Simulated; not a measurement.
Bi2Se3 (R-3m): measured values beside static-lattice DFT from the program (plane waves, PAW), each functional on its own relaxed cell.

Basis and source of the measured values:
- a, c: temperature not stated; as given in Xin Luo, Michael B. Sullivan, Su Ying Quek, Physical Review B (2012), arXiv:1308.1523
- gap: temperature not stated; as given in Sudong Park, Byungki Ryu, Journal of the Korean Physical Society (2016), arXiv:1610.06451
- ΔH_f: room temperature; 298 K; as given in Amanda Wang, Ryan Kingsbury, Matthew McDermott et al., Scientific Reports (2021), doi:10.1038/s41598-021-94550-5

```csv
quantity,measured,PBE,PBE+D3(BJ),r²SCAN,r²SCAN+D4
a (Å),4.143,4.190,4.145,4.165,4.149
c (Å),28.636,31.352,28.435,30.184,29.479
gap (eV),0.30,0.69,0.16,0.82,0.68
ΔH_f (eV/atom),-0.29,-0.39,-0.40,-0.43,-0.44
```

Where the basis is not the static lattice, differences also hold thermal and zero-point effects, which the calculations leave out.

Weakly bound layers, chains or molecules computed without a dispersion correction, so cells and soft constants are ill determined: Bi2Se3, R-3m (Bi on 6c, Se on 3a, Se on 6c) with PBE; Bi2Se3, R-3m (Bi on 6c, Se on 3a, Se on 6c) with r²SCAN. All cells were relaxed under the symmetry of their starts (and spin orders); stability against distortions was not tested throughout. Scalar-relativistic: spin–orbit coupling is off unless named, which matters more the heavier the elements.

Potentials: the later of the program's two PAW sets.

The program is a plane-wave DFT code.

Formation energies count from the lowest solids of the elements computed at the same level, not from gases.
